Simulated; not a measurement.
Cuprite Ag₂O, treated with r²SCAN (PAW).

Run with plane-wave cutoff 560 eV, 8×8×8 k mesh, Fermi–Dirac smearing 0.01 eV, no spin polarisation, scalar-relativistic PAW data made under PBE.

The volume scan:

```json
[
 {"V (Å³/atom)": "16.863", "E − E_lowest (meV/atom)": "18.84", "P (GPa)": "5.98"},
 {"V (Å³/atom)": "17.222", "E − E_lowest (meV/atom)": "8.01", "P (GPa)": "3.74"},
 {"V (Å³/atom)": "17.580", "E − E_lowest (meV/atom)": "1.91", "P (GPa)": "1.75"},
 {"V (Å³/atom)": "17.939", "E − E_lowest (meV/atom)": "0.00", "P (GPa)": "-0.01"},
 {"V (Å³/atom)": "18.298", "E − E_lowest (meV/atom)": "1.80", "P (GPa)": "-1.57"},
 {"V (Å³/atom)": "18.657", "E − E_lowest (meV/atom)": "6.88", "P (GPa)": "-2.94"},
 {"V (Å³/atom)": "19.016", "E − E_lowest (meV/atom)": "14.87", "P (GPa)": "-4.16"}
]
```

### Question
Estimate the bulk modulus and its pressure derivative from these points.

### Answer
V0 = 17.937 Å³/atom, B0 = 82.7 GPa, B′ = 5.1 (fit to the energies at full precision).

Measured, for comparison: equilibrium volume per atom 17.81 Å³/atom (15 K, zero-point motion not removed; as tabulated in Gupta et al. (2014), arXiv:1311.4701). Computed (rounded) less measured: equilibrium volume per atom +0.7 %.

Static lattice: no zero-point or thermal effects.
